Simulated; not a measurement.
Rock-salt SrS was calculated with HSE06 (plane waves, PAW).

Run with plane-wave cutoff 460 eV, 8×8×8 k mesh, Fermi–Dirac smearing 0.01 eV, scalar-relativistic PAW data made under PBE.

The volume scan:

| V (Å³/atom) | E − E_lowest (meV/atom) | P (GPa) |
|---|---|---|
| 26.081 | 12.55 | 3.01 |
| 26.724 | 3.51 | 1.53 |
| 27.454 | 0.00 | 0.05 |
| 28.140 | 2.43 | -1.16 |
| 28.826 | 9.72 | -2.22 |

Problem. Estimate the bulk modulus from the pressures at 26.724 and 28.140 Å³/atom, and compare it with a fit to all energies.

Solution. B = −V dP/dV. Between V = 26.724 and 28.140 Å³/atom, dP/dV = (-1.16 − (1.53))/(28.140 − 26.724) = -1.90 GPa per Å³/atom; at the midpoint 27.432 Å³/atom this gives B ≈ 52.1 GPa. The third-order Birch–Murnaghan fit gives V0 = 27.481 Å³/atom, B0 = 51.5 GPa, B′ = 4.3, which lies 1 % below that estimate.

Measured, for comparison: equilibrium volume per atom 27.32 Å³/atom (temperature not stated, not corrected to a static lattice; as tabulated in Roshan et al. (2021), arXiv:2110.13857). Computed less measured: equilibrium volume per atom +0.6 %.

The result took around 10 core-minutes (rough).

The program is a code for electronic structure.
